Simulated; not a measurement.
# SiH₃ (doublet): trial inputs and their diagnosis at distance H1–H2 along a hydrogen transfer = 0.939 Å

2 inputs are run for SiH₃ (doublet) as typed; the log has to tell whether the result can be used and what must change.

Computed with an electronic-structure code, Gaussian basis. Level: the settings change from run to run.

### 1 The geometry

The geometry derives from fragments relaxed apart (PBE0/def2-TZVP) and kept rigid, so it is no stationary point. A hydrogen atom is moved between rigid fragments.

4 atoms, charge 0, spin multiplicity 2.

Atoms are counted from 1 here; the program's logs count them from 0.

Bond lengths: H2–Si3 1.585 Å, Si3–H4 1.532 Å. Angles: H2–Si3–H4 105.0°.

### 2 Try 1

Contents of in.yaml:

```yaml
crystal:
  periodic: [false, false, false]
  atoms:
    - {symbol: H, position_ang: [-2.403713, 0.047936, 0.000000]}
    - {symbol: H, position_ang: [-1.464713, 0.047936, 0.000000]}
    - {symbol: Si, position_ang: [0.120287, 0.047936, 0.000000]}
    - {symbol: H, position_ang: [0.516721, -1.431577, 0.000000]}
basis:
  gaussian: {orbitals: 6-31G}
magnetization: {spin_polarized: false, initial_magnetization: 1}
correlation: {method: fic_mrcisd_q, electrons: valence}
scf: {lower_state_search: full}
output: {forces: true}
```

Command:

```console
> dft run in.yaml --threads 1 --pin off --events-out ev --progress --plain --max-ram 2393MiB
```

The program printed:

```text
Error: this correlation method needs an active space: name one as the reference
```

Run time: 0.03 s. Hardware: 1 thread of Intel Xeon Platinum 8375C at 2.90GHz, shared host.

What is wrong: The run was refused. This method needs an active space and has none. Fix: add an active_space block.

### 3 Try 2

Contents of in.yaml:

```yaml
crystal:
  periodic: [false, false, false]
  atoms:
    - {symbol: H, position_ang: [-1.272045, 0.025368, 0.000000]}
    - {symbol: H, position_ang: [-0.775126, 0.025368, 0.000000]}
    - {symbol: Si, position_ang: [0.063656, 0.025368, 0.000000]}
    - {symbol: H, position_ang: [0.273449, -0.757591, 0.000000]}
basis:
  gaussian: {orbitals: def2-SVP}
magnetization: {spin_polarized: true, initial_magnetization: 1}
correlation: {method: ccsd_t, electrons: valence}
```

Launched as before.

The program printed, shortened:

```text
Functional definition: HF
  name "HF"
  cite "Fock, Z. Phys. 61, 126 (1930) doi:10.1007/BF01340294"
  parent pbe
[...]
319 factors; integrals over basis functions are off by at most 7.9e-4 eV
[...]
mean field -7873.23925827 eV, -289.3362060682 hartree, gradient 3.4e-6 eV, S^2 0.773061; 3 other end points of the search recorded, 0 dependent functions left out
determinant -7873.23925827 eV, -289.3362060682 hartree, with singles and doubles -7876.75385522 eV, -289.4653651240 hartree
determinant -7871.67829653 eV, -289.2788417822 hartree, with singles and doubles -7875.24516404 eV, -289.4099217455 hartree
5 core orbitals not correlated: weight in the atoms' cores, before any rotation towards them, 0.999 or more for the frozen orbitals, at most 0.001 for the correlated occupied ones
reference -7873.23925827 eV, -289.3362060682 hartree; 4, 3 occupied and 24, 25 virtual orbitals, 319 factors
second order -2.80441225 eV of doubles, -0.00000000 eV of singles
cycle   1  -3.51469172 eV  change   -9.5e-5 eV  update   3.9e-4
[...]
cycle   7  -3.51479341 eV  change   -5.0e-7 eV  update   1.2e-6
perturbative correction -0.05863241 eV, -0.0021547015 hartree
Total energy: -7876.81268409 eV, -289.4675270450 hartree
```

It took 0.9 s on 1 thread of Intel Xeon Platinum 8375C at 2.90GHz, shared host.

**Diagnosis.** The run converged, which proves nothing about the input. The coordinates are scaled by the bohr-ångström factor. The shortest distance is 0.50 Å, against 0.94 Å in the geometry of step 1. Its energy belongs to another geometry. Cure: restore the coordinates in ångström.

### 4 Summary

```csv
try,level,ended,cause,time
1,'fic_mrcisd_q'/6-31G,refused,this method needs an active space and has none,0.03 s
2,CCSD(T) on UHF/def2-SVP,converged,the coordinates are scaled by the bohr-ångström factor,0.9 s
```

1 refused, 1 converged. The input that converges on a wrong geometry or spin is the dangerous one: no error points at it, so geometry and ⟨S²⟩ have to be checked.
